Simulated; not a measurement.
# CH2Al (quartet): B2PLYP, PBE-QIDH, RPA-PBE over vertical spin and charge gaps, 6-31G

How well do these functionals follow the top wave-function level for CH2Al (quartet) over vertical spin and charge gaps?

The runs use an electronic-structure code, Gaussian basis; 6-31G, all electrons in the functionals, frozen cores in the correlation of double hybrids and RPA.

Plan: B2PLYP, PBE-QIDH, RPA-PBE, at charge 0, quartet; charge 0, doublet; charge 0, sextet; charge 1, triplet; charge 1, quintet (not every functional at every point).

15 further runs of the same task are left out: 4 for a known fault of the program, 5 that didn't finish, 6 set aside as unsound or not needed.

## (1) The geometry

The geometry is a PBE0/def2-TZVP stationary point (not a proven minimum).

4 atoms, charge 0, spin multiplicity 4.

Atoms are counted from 1 here; the program's logs count them from 0.

Bond lengths: Al1–C2 1.948 Å, C2–H3 1.088 Å, C2–H4 1.088 Å. Angles: Al1–C2–H3 122.6°, Al1–C2–H4 122.6°, H3–C2–H4 114.8°.

No dispersion term is added.

The geometry shown and the zero of energy belong to the point charge 0, quartet. The yardstick, FCI, and other wave-function levels (R restricted, U unrestricted, valence and pair active spaces) come from earlier runs.

## (2) B2PLYP, charge 0, quartet

in.yaml reads:

```yaml
crystal:
  periodic: [false, false, false]
  atoms:
    - {symbol: Al, position_ang: [0.000000, 0.000000, 0.695038]}
    - {symbol: C, position_ang: [0.000000, 0.000000, -1.252764]}
    - {symbol: H, position_ang: [0.000000, 0.916303, -1.838714]}
    - {symbol: H, position_ang: [0.000000, -0.916304, -1.838714]}
basis:
  gaussian: {orbitals: 6-31G}
magnetization: {spin_polarized: true, initial_magnetization: 3}
hamiltonian: {xc: {name: B2PLYP}}
correlation: {electrons: outside_noble_gas}
```

Started as:

```bash
> dft run in.yaml --threads 1 --pin off --events-out ev --progress --plain --max-ram 2393MiB
```

Output:

```text
Functional definition: B2PLYP
  name "B2PLYP"
  cite "Grimme, J. Chem. Phys. 124, 034108 (2006) doi:10.1063/1.2148954"
  cite "Becke, Phys. Rev. A 38, 3098 (1988) doi:10.1103/PhysRevA.38.3098"
  cite "Lee, Yang & Parr, Phys. Rev. B 37, 785 (1988) doi:10.1103/PhysRevB.37.785"
  parameter a = 0.53
  parameter c = 0.27
  exchange = (1 - a)*b88_x + a*exact_x
  correlation = (1 - c)*lyp_c + c*(mp2_os + mp2_ss)
329 factors; integrals over basis functions are off by at most 2.7e-4 eV
mean field evaluation 1: about -7653.7506 eV, gradient 1.4e1 eV
mean field evaluation 2: about -7653.7482 eV, gradient 1.4e1 eV
mean field evaluation 4: about -7655.0607 eV, gradient 1.2e0 eV
mean field evaluation 8: about -7655.0886 eV, gradient 3.7e-2 eV
mean field evaluation 16: about -7655.0886 eV, gradient 1.8e-5 eV
mean field -7655.08863606 eV, -281.3193185697 hartree, gradient 3.0e-6 eV, S^2 3.756580; 2 other end points of the search recorded, 0 dependent functions left out
6 core orbitals not correlated: weight in the atoms' cores, before any rotation towards them, 1.000 or more for the frozen orbitals, at most 0.000 for the correlated occupied ones
reference -7655.08875130 eV, -281.3193228048 hartree; 6, 3 occupied and 14, 17 virtual orbitals, 329 factors
second order -3.03988214 eV of doubles, -0.00000000 eV of singles
Total energy: -7655.90951948 eV, -281.3494854790 hartree
```

Run time: 0.87 s. Hardware: 1 thread of Arm Neoverse V2, shared host.

From the report: ⟨S²⟩ of the determinant 3.757 (pure quartet: 3.75).

## (3) B2PLYP, charge 0, doublet

in.yaml: that of step 2 with these lines changed.

```diff
@@ -9,3 +9,3 @@
   gaussian: {orbitals: 6-31G}
-magnetization: {spin_polarized: true, initial_magnetization: 3}
+magnetization: {spin_polarized: true, initial_magnetization: 1}
 hamiltonian: {xc: {name: B2PLYP}}
```

Launched as before.

Output (excerpt; [...] marks lines left out):

```text
Functional definition: B2PLYP
  name "B2PLYP"
  cite "Grimme, J. Chem. Phys. 124, 034108 (2006) doi:10.1063/1.2148954"
  cite "Becke, Phys. Rev. A 38, 3098 (1988) doi:10.1103/PhysRevA.38.3098"
  cite "Lee, Yang & Parr, Phys. Rev. B 37, 785 (1988) doi:10.1103/PhysRevB.37.785"
[...]
329 factors; integrals over basis functions are off by at most 2.7e-4 eV
[...]
mean field -7656.93876914 eV, -281.3873097064 hartree, gradient 9.3e-7 eV, S^2 0.754433; 12 other end points of the search recorded, 0 dependent functions left out
6 core orbitals not correlated: weight in the atoms' cores, before any rotation towards them, 1.000 or more for the frozen orbitals, at most 0.000 for the correlated occupied ones
reference -7656.93888231 eV, -281.3873138654 hartree; 5, 4 occupied and 15, 16 virtual orbitals, 329 factors
second order -3.44889201 eV of doubles, -0.00000000 eV of singles
Total energy: -7657.87008315 eV, -281.4215348651 hartree
```

Wall time 3.4 s (1 thread of Arm Neoverse V2, shared host).

From the report: ⟨S²⟩ of the determinant 0.754 (pure doublet: 0.75).

From charge 0, quartet: -45.2 kcal/mol.

## (4) B2PLYP, charge 0, sextet

in.yaml: that of step 3 with these lines changed.

```diff
@@ -9,3 +9,3 @@
   gaussian: {orbitals: 6-31G}
-magnetization: {spin_polarized: true, initial_magnetization: 1}
+magnetization: {spin_polarized: true, initial_magnetization: 5}
 hamiltonian: {xc: {name: B2PLYP}}
```

Same command.

Output (excerpt; [...] marks lines left out):

```text
Functional definition: B2PLYP
  name "B2PLYP"
  cite "Grimme, J. Chem. Phys. 124, 034108 (2006) doi:10.1063/1.2148954"
  cite "Becke, Phys. Rev. A 38, 3098 (1988) doi:10.1103/PhysRevA.38.3098"
  cite "Lee, Yang & Parr, Phys. Rev. B 37, 785 (1988) doi:10.1103/PhysRevB.37.785"
[...]
329 factors; integrals over basis functions are off by at most 2.7e-4 eV
[...]
mean field -7648.81812531 eV, -281.0888815501 hartree, gradient 2.8e-6 eV, S^2 8.754527; 0 other end points of the search recorded, 0 dependent functions left out
6 core orbitals not correlated: weight in the atoms' cores, before any rotation towards them, 1.000 or more for the frozen orbitals, at most 0.000 for the correlated occupied ones
reference -7648.81825361 eV, -281.0888862648 hartree; 7, 2 occupied and 13, 18 virtual orbitals, 329 factors
second order -2.02440246 eV of doubles, -0.00000000 eV of singles
Total energy: -7649.36484227 eV, -281.1089730277 hartree
```

It took 0.69 s on 1 thread of Arm Neoverse V2, shared host.

From the report: ⟨S²⟩ of the determinant 8.755 (pure sextet: 8.75).

From charge 0, quartet: +150.9 kcal/mol.

## (5) B2PLYP, charge 1, triplet

in.yaml: that of step 4 with these lines changed.

```diff
@@ -9,3 +9,4 @@
   gaussian: {orbitals: 6-31G}
-magnetization: {spin_polarized: true, initial_magnetization: 5}
+total_charge: 1
+magnetization: {spin_polarized: true, initial_magnetization: 2}
 hamiltonian: {xc: {name: B2PLYP}}
```

The command is unchanged.

Output (excerpt; [...] marks lines left out):

```text
Functional definition: B2PLYP
  name "B2PLYP"
  cite "Grimme, J. Chem. Phys. 124, 034108 (2006) doi:10.1063/1.2148954"
  cite "Becke, Phys. Rev. A 38, 3098 (1988) doi:10.1103/PhysRevA.38.3098"
  cite "Lee, Yang & Parr, Phys. Rev. B 37, 785 (1988) doi:10.1103/PhysRevB.37.785"
[...]
329 factors; integrals over basis functions are off by at most 2.7e-4 eV
[...]
mean field -7649.44977087 eV, -281.1120940963 hartree, gradient 1.8e-6 eV, S^2 2.014647; 2 other end points of the search recorded, 0 dependent functions left out
6 core orbitals not correlated: weight in the atoms' cores, before any rotation towards them, 1.000 or more for the frozen orbitals, at most 0.000 for the correlated occupied ones
reference -7649.44988753 eV, -281.1120983835 hartree; 5, 3 occupied and 15, 17 virtual orbitals, 329 factors
second order -3.04047195 eV of doubles, -0.00000000 eV of singles
Total energy: -7650.27081496 eV, -281.1422669100 hartree
```

Run time: 1.1 s. Hardware: 1 thread of Arm Neoverse V2, shared host.

From the report: ⟨S²⟩ of the determinant 2.015 (pure triplet: 2.00).

From charge 0, quartet: +130.0 kcal/mol.

## (6) B2PLYP, charge 1, quintet

in.yaml: that of step 5 with these lines changed.

```diff
@@ -10,3 +10,3 @@
 total_charge: 1
-magnetization: {spin_polarized: true, initial_magnetization: 2}
+magnetization: {spin_polarized: true, initial_magnetization: 4}
 hamiltonian: {xc: {name: B2PLYP}}
```

Same command.

Output (excerpt; [...] marks lines left out):

```text
Functional definition: B2PLYP
  name "B2PLYP"
  cite "Grimme, J. Chem. Phys. 124, 034108 (2006) doi:10.1063/1.2148954"
  cite "Becke, Phys. Rev. A 38, 3098 (1988) doi:10.1103/PhysRevA.38.3098"
  cite "Lee, Yang & Parr, Phys. Rev. B 37, 785 (1988) doi:10.1103/PhysRevB.37.785"
[...]
329 factors; integrals over basis functions are off by at most 2.7e-4 eV
[...]
mean field -7643.32014201 eV, -280.8868343903 hartree, gradient 9.3e-7 eV, S^2 6.003438; 2 other end points of the search recorded, 0 dependent functions left out
6 core orbitals not correlated: weight in the atoms' cores, before any rotation towards them, 1.000 or more for the frozen orbitals, at most 0.000 for the correlated occupied ones
reference -7643.32026872 eV, -280.8868390468 hartree; 6, 2 occupied and 14, 18 virtual orbitals, 329 factors
second order -2.02404260 eV of doubles, -0.00000000 eV of singles
Total energy: -7643.86676022 eV, -280.9069222391 hartree
```

Run time: 0.9 s. Hardware: 1 thread of Arm Neoverse V2, shared host.

From the report: ⟨S²⟩ of the determinant 6.003 (pure quintet: 6.00).

From charge 0, quartet: +277.7 kcal/mol.

## (7) PBE-QIDH, charge 0, quartet

in.yaml: that of step 6 with these lines changed.

```diff
@@ -9,5 +9,4 @@
   gaussian: {orbitals: 6-31G}
-total_charge: 1
-magnetization: {spin_polarized: true, initial_magnetization: 4}
-hamiltonian: {xc: {name: B2PLYP}}
+magnetization: {spin_polarized: true, initial_magnetization: 3}
+hamiltonian: {xc: {name: PBE-QIDH}}
 correlation: {electrons: outside_noble_gas}
```

Same command.

Output (excerpt; [...] marks lines left out):

```text
Functional definition: PBE-QIDH
  name "PBE-QIDH"
  cite "Brémond, Sancho-García, Pérez-Jiménez & Adamo, J. Chem. Phys. 141, 031101 (2014) doi:10.1063/1.4890314"
  cite "Perdew, Burke & Ernzerhof, Phys. Rev. Lett. 77, 3865 (1996) doi:10.1103/PhysRevLett.77.3865"
[...]
329 factors; integrals over basis functions are off by at most 2.7e-4 eV
[...]
mean field -7652.06487213 eV, -281.2081972947 hartree, gradient 8.9e-6 eV, S^2 3.757300; 2 other end points of the search recorded, 0 dependent functions left out
6 core orbitals not correlated: weight in the atoms' cores, before any rotation towards them, 1.000 or more for the frozen orbitals, at most 0.000 for the correlated occupied ones
reference -7652.06488283 eV, -281.2081976881 hartree; 6, 3 occupied and 14, 17 virtual orbitals, 329 factors
second order -2.73506215 eV of doubles, -0.00000000 eV of singles
Total energy: -7652.97657021 eV, -281.2417015815 hartree
```

It took 0.87 s on 1 thread of Arm Neoverse V2, shared host.

From the report: ⟨S²⟩ of the determinant 3.757 (pure quartet: 3.75).

## (8) PBE-QIDH, charge 0, doublet

in.yaml: that of step 7 with these lines changed.

```diff
@@ -9,3 +9,3 @@
   gaussian: {orbitals: 6-31G}
-magnetization: {spin_polarized: true, initial_magnetization: 3}
+magnetization: {spin_polarized: true, initial_magnetization: 1}
 hamiltonian: {xc: {name: PBE-QIDH}}
```

The command is unchanged.

Output (excerpt; [...] marks lines left out):

```text
Functional definition: PBE-QIDH
  name "PBE-QIDH"
  cite "Brémond, Sancho-García, Pérez-Jiménez & Adamo, J. Chem. Phys. 141, 031101 (2014) doi:10.1063/1.4890314"
  cite "Perdew, Burke & Ernzerhof, Phys. Rev. Lett. 77, 3865 (1996) doi:10.1103/PhysRevLett.77.3865"
[...]
329 factors; integrals over basis functions are off by at most 2.7e-4 eV
[...]
mean field -7653.68821717 eV, -281.2678541248 hartree, gradient 1.0e-6 eV, S^2 0.755718; 11 other end points of the search recorded, 0 dependent functions left out
6 core orbitals not correlated: weight in the atoms' cores, before any rotation towards them, 1.000 or more for the frozen orbitals, at most 0.000 for the correlated occupied ones
reference -7653.68822556 eV, -281.2678544331 hartree; 5, 4 occupied and 15, 16 virtual orbitals, 329 factors
second order -3.10880522 eV of doubles, -0.00000000 eV of singles
Total energy: -7654.72449397 eV, -281.3059365947 hartree
```

Wall time 2.8 s (1 thread of Arm Neoverse V2, shared host).

From the report: ⟨S²⟩ of the determinant 0.756 (pure doublet: 0.75).

From charge 0, quartet: -40.3 kcal/mol.

(Continued in part 2 of 2.)
